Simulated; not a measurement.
# AlSiH (singlet): correlated methods under varied settings at distance Si1–Al2 = 3.629 Å

What do other methods and options give for AlSiH (singlet) at this geometry, and how long do they take?

The runs use an electronic-structure code, Gaussian basis; the settings change from run to run.

22 further runs of the same task are left out: 4 for a known fault of the program, 1 for a mislabelled method, 12 that didn't finish, 5 set aside as unsound or not needed.

### 1 The geometry

The geometry derives from a PBE0/def2-TZVP stationary point (not a proven minimum). One bond is set to the value named and the two fragments are kept rigid.

3 atoms, charge 0, spin multiplicity 1.

Atoms are counted from 1 here; the program's logs count them from 0.

Bond lengths: Si1–H3 1.545 Å.

### 2 CCSD(T) on RHF/def2-mTZVP

in.yaml

```yaml
crystal:
  periodic: [false, false, false]
  atoms:
    - {symbol: Si, position_ang: [0.000000, -0.080365, 1.750230]}
    - {symbol: Al, position_ang: [0.000000, 0.029835, -1.877096]}
    - {symbol: H, position_ang: [0.000000, 1.440658, 1.479119]}
basis:
  gaussian: {orbitals: def2-mTZVP}
magnetization: {spin_polarized: false}
correlation: {method: ccsd_t, electrons: valence}
scf: {lower_state_search: off}
```

Started as:

```bash
$ dft run in.yaml --threads 1 --pin off --events-out ev --progress --plain --max-ram 2393MiB
```

The program printed, shortened:

```text
Functional definition: HF
  name "HF"
  cite "Fock, Z. Phys. 61, 126 (1930) doi:10.1007/BF01340294"
  parent pbe
[...]
410 factors; integrals over basis functions are off by at most 7.5e-4 eV
[...]
mean field -14457.10157830 eV, -531.2886836271 hartree, gradient 1.5e-6 eV, S^2 0.000000; 0 other end points of the search recorded, 0 dependent functions left out
10 core orbitals not correlated: weight in the atoms' cores, before any rotation towards them, 1.000 or more for the frozen orbitals, at most 0.000 for the correlated occupied ones
reference -14457.10157830 eV, -531.2886836271 hartree; 4, 4 occupied and 33, 33 virtual orbitals, 410 factors
second order -2.79039325 eV of doubles, -0.00000000 eV of singles
cycle   1  -3.41546855 eV  change   -6.3e-1 eV  update   1.0e-1
[...]
cycle  15  -3.87287842 eV  change    2.7e-6 eV  update   9.1e-6
perturbative correction -0.14812804 eV, -0.0054436051 hartree
Total energy: -14461.12258476 eV, -531.4364528889 hartree
Checks for a lower state left out: stability, starts, cluster_reference, orbital_swaps, neighbouring_geometries, increment
```

It took 0.21 s on 1 thread of AMD EPYC 9R45, shared host.

From the report: correlation -4.0210 eV; T1 0.027; largest double amplitude 0.25.

### 3 CCSD(T) on RHF/STO-3G

Changes to in.yaml since step 2:

```diff
@@ -7,5 +7,5 @@
 basis:
-  gaussian: {orbitals: def2-mTZVP}
+  gaussian: {orbitals: STO-3G}
 magnetization: {spin_polarized: false}
-correlation: {method: ccsd_t, electrons: valence}
-scf: {lower_state_search: off}
+correlation: {method: ccsd_t, electrons: outside_noble_gas, diis_vectors: 1}
+scf: {lower_state_search: light}
```

The command is unchanged.

The program printed, shortened:

```text
Functional definition: HF
  name "HF"
  cite "Fock, Z. Phys. 61, 126 (1930) doi:10.1007/BF01340294"
  parent pbe
[...]
195 factors; integrals over basis functions are off by at most 2.7e-5 eV
[...]
mean field -14282.48852362 eV, -524.8717722245 hartree, gradient 4.7e-6 eV, S^2 0.000000; 3 other end points of the search recorded, 0 dependent functions left out; unrestricted orbitals would lower it
[...]
determinant -14282.48852362 eV, -524.8717722245 hartree, with singles and doubles -14285.88330939 eV, -524.9965283006 hartree
determinant -14280.11859158 eV, -524.7846788286 hartree, with singles and doubles -14283.68059087 eV, -524.9155798879 hartree
unrestricted determinant -14284.07782629 eV, -524.9301780205 hartree, S^2 1.0154
10 core orbitals not correlated: weight in the atoms' cores, before any rotation towards them, 1.000 or more for the frozen orbitals, at most 0.000 for the correlated occupied ones
reference -14282.48852362 eV, -524.8717722245 hartree; 4, 4 occupied and 5, 5 virtual orbitals, 195 factors
second order -1.99425616 eV of doubles, -0.00000000 eV of singles
cycle   1  -2.27562810 eV  change   -7.1e-1 eV  update   1.4e-1
[...]
cycle  33  -3.36717956 eV  change    1.8e-6 eV  update   2.8e-6
perturbative correction -0.03240970 eV, -0.0011910346 hartree
WARN: these amplitudes may be one of several solutions (largest doubles amplitude 0.51, level shift 3.16 eV)
Total energy: -14285.88811288 eV, -524.9967048257 hartree
```

Wall time 0.45 s (1 thread of AMD EPYC 9R45, shared host).

From the report: correlation -3.3996 eV; T1 0.073; largest double amplitude 0.51. The report flags that the cluster equations may have other roots.

### 4 MRCISD+Q(relaxed)(6,5)/STO-3G

in.yaml

```yaml
crystal:
  periodic: [false, false, false]
  atoms:
    - {symbol: Si, position_ang: [0.000000, -0.080365, 1.750230]}
    - {symbol: Al, position_ang: [0.000000, 0.029835, -1.877096]}
    - {symbol: H, position_ang: [0.000000, 1.440658, 1.479119]}
basis:
  gaussian: {orbitals: STO-3G, fitting: {mean_field: def2-universal-jkfit}}
correlation: {method: fic_mrcisd_q_relaxed, electrons: outside_noble_gas, active_space: {window: {electrons: 6, orbitals: 5}}}
```

Launched as before.

The program printed, shortened:

```text
Functional definition: HF
  name "HF"
  cite "Fock, Z. Phys. 61, 126 (1930) doi:10.1007/BF01340294"
  parent pbe
[...]
274 factors; integrals over basis functions are off by at most 7.5e-3 eV
[...]
mean field -14282.50299464 eV, -524.8723040248 hartree, gradient 9.8e-7 eV, S^2 0.000000; 2 other end points of the search recorded, 0 dependent functions left out; unrestricted orbitals would lower it
reference -14282.50299464 eV, -524.8723040248 hartree; 14, 14 occupied and 5, 5 virtual orbitals, 274 factors
state -14284.81073364 eV, -524.9571118687 hartree
contracted CI cycle   1: correlation 0.00000000 eV, 0.0000000000 hartree, residual 4.63e0 eV
contracted CI cycle   2: correlation -1.03737001 eV, -0.0381226449 hartree, residual 8.01e-1 eV
contracted CI cycle   3: correlation -1.06518611 eV, -0.0391448675 hartree, residual 3.56e-1 eV
[...]
contracted CI cycle   7: correlation -1.26308280 eV, -0.0464174367 hartree, residual 2.21e-2 eV
contracted CI cycle   8: correlation -1.26311100 eV, -0.0464184729 hartree, residual 1.43e-2 eV
contracted CI cycle   9: correlation -1.26312803 eV, -0.0464190991 hartree, residual 1.22e-2 eV
contracted CI cycle  10: correlation -1.26313803 eV, -0.0464194662 hartree, residual 8.06e-3 eV
contracted CI cycle  11: correlation -1.26314097 eV, -0.0464195744 hartree, residual 4.01e-3 eV
contracted CI cycle  12: correlation -1.26314161 eV, -0.0464195979 hartree, residual 2.49e-3 eV
contracted CI cycle  13: correlation -1.26314193 eV, -0.0464196099 hartree, residual 1.75e-3 eV
contracted CI cycle  14: correlation -1.26314207 eV, -0.0464196150 hartree, residual 1.14e-3 eV
state -14284.59903986 eV, -524.9493322660 hartree; corrected -14285.93161764 eV, -524.9983035961 hartree
state -14284.81073364 eV, -524.9571118687 hartree; corrected -14285.94271930 eV, -524.9987115746 hartree
Total energy: -14285.94271930 eV, -524.9987115746 hartree
```

Run time: 0.72 s. Hardware: 1 thread of AMD EPYC 9R45, shared host.

From the report: 100 determinants; active occupations 2.00, 1.97, 1.59, 0.41, 0.04.

### 5 CISD/6-31++G**

in.yaml

```yaml
crystal:
  periodic: [false, false, false]
  atoms:
    - {symbol: Si, position_ang: [0.000000, -0.080365, 1.750230]}
    - {symbol: Al, position_ang: [0.000000, 0.029835, -1.877096]}
    - {symbol: H, position_ang: [0.000000, 1.440658, 1.479119]}
basis:
  gaussian: {orbitals: "6-31++G**"}
correlation: {active_space: {ras: {orbitals: [4, 0, 38], electrons: 8, max_holes: 2, max_particles: 2}, fixed_orbitals: true}}
```

Launched as before.

The program printed:

```text
Functional definition: HF
  name "HF"
  cite "Fock, Z. Phys. 61, 126 (1930) doi:10.1007/BF01340294"
  parent pbe
  exchange = exact_x
  correlation = 0
429 factors; integrals over basis functions are off by at most 6.5e-4 eV
mean field evaluation 1: about -14455.4301 eV, gradient 8.8e0 eV
mean field evaluation 2: about -14455.4329 eV, gradient 8.8e0 eV
mean field evaluation 4: about -14456.2869 eV, gradient 1.4e0 eV
mean field evaluation 8: about -14456.3181 eV, gradient 2.2e-4 eV
mean field evaluation 16: about -14453.4708 eV, gradient 8.2e-1 eV
mean field evaluation 32: about -14453.2378 eV, gradient 4.3e0 eV
mean field evaluation 64: about -14453.0632 eV, gradient 1.1e1 eV
mean field evaluation 96: about -14454.8050 eV, gradient 4.3e0 eV
mean field -14456.31806162 eV, -531.2598899204 hartree, gradient 7.1e-6 eV, S^2 0.000000; 6 other end points of the search recorded, 0 dependent functions left out
reference -14456.31806162 eV, -531.2598899204 hartree; 14, 14 occupied and 38, 38 virtual orbitals, 429 factors
state -14460.15399898 eV, -531.4008580181 hartree
Total energy: -14460.15399898 eV, -531.4008580181 hartree
```

Wall time 0.78 s (1 thread of AMD EPYC 9R45, shared host).

From the report: 18,689 determinants.

### 6 BCCD(T) on UHF/aug-cc-pVDZ

in.yaml

```yaml
crystal:
  periodic: [false, false, false]
  atoms:
    - {symbol: Si, position_ang: [0.000000, -0.080365, 1.750230]}
    - {symbol: Al, position_ang: [0.000000, 0.029835, -1.877096]}
    - {symbol: H, position_ang: [0.000000, 1.440658, 1.479119]}
basis:
  gaussian: {orbitals: aug-cc-pVDZ}
magnetization: {spin_polarized: true, initial_magnetization: 0}
correlation: {method: bccd_t, electrons: outside_noble_gas}
scf: {lower_state_search: off}
```

The command is unchanged.

The program printed, shortened:

```text
Functional definition: HF
  name "HF"
  cite "Fock, Z. Phys. 61, 126 (1930) doi:10.1007/BF01340294"
  parent pbe
[...]
636 factors; integrals over basis functions are off by at most 1.0e-3 eV
[...]
mean field -14457.27488678 eV, -531.2950525963 hartree, gradient 5.5e-6 eV, S^2 0.000000; 0 other end points of the search recorded, 0 dependent functions left out
10 core orbitals not correlated: weight in the atoms' cores, before any rotation towards them, 1.000 or more for the frozen orbitals, at most 0.000 for the correlated occupied ones
reference -14457.27488678 eV, -531.2950525963 hartree; 4, 4 occupied and 49, 49 virtual orbitals, 636 factors
second order -3.54501541 eV of doubles, -0.00000000 eV of singles
cycle   1  -4.29995609 eV  change   -7.5e-1 eV  update   1.0e-1
[...]
cycle  16  -4.71495150 eV  change   -2.8e-6 eV  update   4.9e-6
perturbative correction -0.21508224 eV, -0.0079041264 hartree
Total energy: -14462.20492052 eV, -531.4762279944 hartree
Checks for a lower state left out: stability, starts, cluster_reference, orbital_swaps, neighbouring_geometries, increment
```

It took 1.4 s on 1 thread of AMD EPYC 9R45, shared host.

From the report: ⟨S²⟩ of the determinant 0.000 (pure singlet: 0.00); correlation -4.9300 eV; largest double amplitude 0.08.

### 7 NEVPT2(6,7)/STO-3G

in.yaml

```yaml
crystal:
  periodic: [false, false, false]
  atoms:
    - {symbol: Si, position_ang: [0.000000, -0.080365, 1.750230]}
    - {symbol: Al, position_ang: [0.000000, 0.029835, -1.877096]}
    - {symbol: H, position_ang: [0.000000, 1.440658, 1.479119]}
basis:
  gaussian: {orbitals: STO-3G}
correlation: {method: sc_nevpt2, electrons: all, active_space: {window: {electrons: 6, orbitals: 7}}}
```

The command is unchanged.

The program printed, shortened:

```text
Functional definition: HF
  name "HF"
  cite "Fock, Z. Phys. 61, 126 (1930) doi:10.1007/BF01340294"
  parent pbe
[...]
195 factors; integrals over basis functions are off by at most 2.7e-5 eV
[...]
mean field -14282.48852362 eV, -524.8717722245 hartree, gradient 4.7e-6 eV, S^2 0.000000; 2 other end points of the search recorded, 0 dependent functions left out; unrestricted orbitals would lower it
reference -14282.48852362 eV, -524.8717722245 hartree; 14, 14 occupied and 5, 5 virtual orbitals, 195 factors
state -14285.46384169 eV, -524.9811131469 hartree
state -14285.46384169 eV, -524.9811131469 hartree; corrected -14285.88839938 eV, -524.9967153542 hartree
state -14285.28628663 eV, -524.9745881187 hartree
state -14285.28628663 eV, -524.9745881187 hartree; corrected -14285.86190105 eV, -524.9957415586 hartree
state -14285.46384169 eV, -524.9811131469 hartree; corrected -14285.88839938 eV, -524.9967153542 hartree
Total energy: -14285.88839938 eV, -524.9967153542 hartree
```

It took 1.1 s on 1 thread of AMD EPYC 9R45, shared host.

From the report: 625 determinants; active occupations 1.96, 1.93, 1.61, 0.40, 0.04, 0.03, 0.03.

### 8 CASSCF(2,6)/STO-3G

Changes to in.yaml since step 7:

```diff
@@ -8,2 +8,3 @@
   gaussian: {orbitals: STO-3G}
-correlation: {method: sc_nevpt2, electrons: all, active_space: {window: {electrons: 6, orbitals: 7}}}
+correlation: {active_space: {window: {electrons: 2, orbitals: 6}, states: [{multiplicity: 1, weights: [1, 0.5, 1, 0.5]}]}}
+output: {forces: true}
```

Launched as before.

The program printed, shortened:

```text
Functional definition: HF
  name "HF"
  cite "Fock, Z. Phys. 61, 126 (1930) doi:10.1007/BF01340294"
  parent pbe
[...]
290 factors; integrals over basis functions are off by at most 2.7e-8 eV
[...]
mean field -14282.48853415 eV, -524.8717726117 hartree, gradient 5.6e-6 eV, S^2 0.000000; 2 other end points of the search recorded, 0 dependent functions left out
reference -14282.48853415 eV, -524.8717726117 hartree; 14, 14 occupied and 5, 5 virtual orbitals, 290 factors
state -14284.19043450 eV, -524.9343162959 hartree
state -14283.98150994 eV, -524.9266384599 hartree
state -14283.67137652 eV, -524.9152412670 hartree
state -14283.64253806 eV, -524.9141814729 hartree
[...]
Total energy: -14283.89127834 eV, -524.9233225098 hartree
Atom 0 at     0.000000    -0.080365     1.750230 Å, force     0.000000     1.643341    -1.078205 eV/Å
Atom 1 at     0.000000     0.029835    -1.877096 Å, force    -0.000000    -0.052240     0.722358 eV/Å
Atom 2 at     0.000000     1.440658     1.479119 Å, force    -0.000000    -1.591102     0.355847 eV/Å
Dipole moment:     0.000000    -0.048456    -0.194276 e Å
```

Run time: 0.24 s. Hardware: 1 thread of AMD EPYC 9R45, shared host.

From the report: 36 determinants; active occupations (of the averaged states) 0.66, 0.66, 0.34, 0.18, 0.15, 0.00.

### 9 BCCD(T) on UHF/def2-mTZVP

in.yaml

```yaml
crystal:
  periodic: [false, false, false]
  atoms:
    - {symbol: Si, position_ang: [0.000000, -0.080365, 1.750230]}
    - {symbol: Al, position_ang: [0.000000, 0.029835, -1.877096]}
    - {symbol: H, position_ang: [0.000000, 1.440658, 1.479119]}
basis:
  gaussian: {orbitals: def2-mTZVP}
magnetization: {spin_polarized: true, initial_magnetization: 0}
hamiltonian: {pseudopotentials: {relativity: none}}
correlation: {method: bccd_t, electrons: outside_noble_gas}
scf: {omitted_lower_state_checks: [cluster_reference]}
output: {forces: true}
```

The command is unchanged.

The program printed, shortened:

```text
Functional definition: HF
  name "HF"
  cite "Fock, Z. Phys. 61, 126 (1930) doi:10.1007/BF01340294"
  parent pbe
[...]
410 factors; integrals over basis functions are off by at most 7.5e-4 eV
[...]
mean field -14457.69597422 eV, -531.3105272741 hartree, gradient 3.1e-6 eV, S^2 1.061601; 20 other end points of the search recorded, 0 dependent functions left out
10 core orbitals not correlated: weight in the atoms' cores, before any rotation towards them, 1.000 or more for the frozen orbitals, at most 0.000 for the correlated occupied ones
reference -14457.69597422 eV, -531.3105272741 hartree; 4, 4 occupied and 33, 33 virtual orbitals, 410 factors
second order -2.23874543 eV of doubles, -0.00000000 eV of singles
cycle   1  -2.81279867 eV  change   -5.7e-1 eV  update   8.4e-2
[...]
cycle  33  -3.18699520 eV  change   -4.8e-9 eV  update   3.4e-8
perturbative correction -0.11909316 eV, -0.0043765929 hartree
WARN: in the space of 8 natural orbitals, full CI finds another state of this spin 0.097 eV below this run's state, or below the method's energy where it doesn't find this run's state
WARN: the results are in doubt because among natural orbitals full CI differs from the method by +0.198 eV
[...]
Total energy: -14461.00206258 eV, -531.4320237805 hartree
Atom 0 at     0.000000    -0.080365     1.750230 Å, force    -0.000000     0.039335    -0.869673 eV/Å
Atom 1 at     0.000000     0.029835    -1.877096 Å, force     0.000000    -0.049487     0.812320 eV/Å
Atom 2 at     0.000000     1.440658     1.479119 Å, force    -0.000000     0.010152     0.057353 eV/Å
Dipole moment:    -0.000000     0.035397    -0.742921 e Å
In doubt: among natural orbitals full CI differs from the method by +0.198 eV
Checks for a lower state left out: cluster_reference
```

It took 4.4 s on 1 thread of AMD EPYC 9R45, shared host.

From the report: ⟨S²⟩ of the determinant 1.062 (pure singlet: 0.00); correlation -3.3061 eV; largest double amplitude 0.12. The determinant is far from a pure spin state, so its energy mixes those of several spin states (harmless only where they are near-degenerate, as at dissociation). Mind the lines of doubt at the end of the log.

### 10 BCCD(T) on RHF/cc-pVTZ

in.yaml

```yaml
crystal:
  periodic: [false, false, false]
  atoms:
    - {symbol: Si, position_ang: [0.000000, -0.080365, 1.750230]}
    - {symbol: Al, position_ang: [0.000000, 0.029835, -1.877096]}
    - {symbol: H, position_ang: [0.000000, 1.440658, 1.479119]}
basis:
  gaussian: {orbitals: cc-pVTZ}
magnetization: {spin_polarized: false}
correlation: {method: bccd_t, electrons: outside_noble_gas}
scf: {lower_state_search: light}
output: {forces: true}
```

The command is unchanged.

The program printed, shortened:

```text
Functional definition: HF
  name "HF"
  cite "Fock, Z. Phys. 61, 126 (1930) doi:10.1007/BF01340294"
  parent pbe
[...]
497 factors; integrals over basis functions are off by at most 9.7e-4 eV
[...]
mean field -14457.61087715 eV, -531.3074000145 hartree, gradient 3.6e-6 eV, S^2 0.000000; 8 other end points of the search recorded, 0 dependent functions left out; unrestricted orbitals would lower it
[...]
determinant -14457.61087715 eV, -531.3074000145 hartree, with singles and doubles -14462.92284153 eV, -531.5026111050 hartree
determinant -14456.23370359 eV, -531.2567898199 hartree, with singles and doubles -14462.03384228 eV, -531.4699409852 hartree
10 core orbitals not correlated: weight in the atoms' cores, before any rotation towards them, 1.000 or more for the frozen orbitals, at most 0.000 for the correlated occupied ones
reference -14457.61087715 eV, -531.3074000145 hartree; 4, 4 occupied and 68, 68 virtual orbitals, 497 factors
second order -4.10569398 eV of doubles, -0.00000000 eV of singles
cycle   1  -5.16522299 eV  change   -1.7e-1 eV  update   2.6e-2
[...]
cycle  16  -5.17693555 eV  change    1.1e-7 eV  update   7.1e-7
perturbative correction -0.26739375 eV, -0.0098265390 hartree
[...]
Total energy: -14463.05520644 eV, -531.5074754259 hartree
Atom 0 at     0.000000    -0.080365     1.750230 Å, force     0.000000     0.203534    -1.143315 eV/Å
Atom 1 at     0.000000     0.029835    -1.877096 Å, force    -0.000000    -0.074788     1.015593 eV/Å
Atom 2 at     0.000000     1.440658     1.479119 Å, force    -0.000000    -0.128745     0.127722 eV/Å
Dipole moment:     0.000000     0.013943    -0.429898 e Å
```

Run time: 7 s. Hardware: 1 thread of AMD EPYC 9R45, shared host; peak memory 0.32 GiB.

From the report: correlation -5.4443 eV; largest double amplitude 0.21.

### 11 The runs in one table

 † marks a result that the program doubts.

| level | correlated | functions | energy (eV) | time |
| --- | --- | --- | --- | --- |
| CCSD(T) on RHF/def2-mTZVP | valence | 47 | -14461.1226 | 0.21 s |
| CCSD(T) on RHF/STO-3G † | outside noble gas | 19 | -14285.8881 | 0.45 s |
| MRCISD+Q(relaxed)(6,5)/STO-3G | outside noble gas | 19 | -14285.9427 | 0.72 s |
| CISD/6-31++G** | outside noble gas | 52 | -14460.1540 | 0.78 s |
| BCCD(T) on UHF/aug-cc-pVDZ | outside noble gas | 63 | -14462.2049 | 1.4 s |
| NEVPT2(6,7)/STO-3G | all | 19 | -14285.8884 | 1.1 s |
| CASSCF(2,6)/STO-3G (mean of several states) |  | 19 | -14283.8913 | 0.24 s |
| BCCD(T) on UHF/def2-mTZVP † | outside noble gas | 47 | -14461.0021 | 4.4 s |
| BCCD(T) on RHF/cc-pVTZ | outside noble gas | 82 | -14463.0552 | 7 s |

### 12 Results

| quantity | value |
| --- | --- |
| runs | 9 |
| quickest | CCSD(T) on RHF/def2-mTZVP, 0.21 s |
| slowest | BCCD(T) on RHF/cc-pVTZ, 7 s |

In words: Total energies in different bases, with other cores or another treatment of relativity can't be set against each other. BCCD(T) on RHF/cc-pVTZ took 33 times as long as CCSD(T) on RHF/def2-mTZVP; the jobs differ in more than the method.
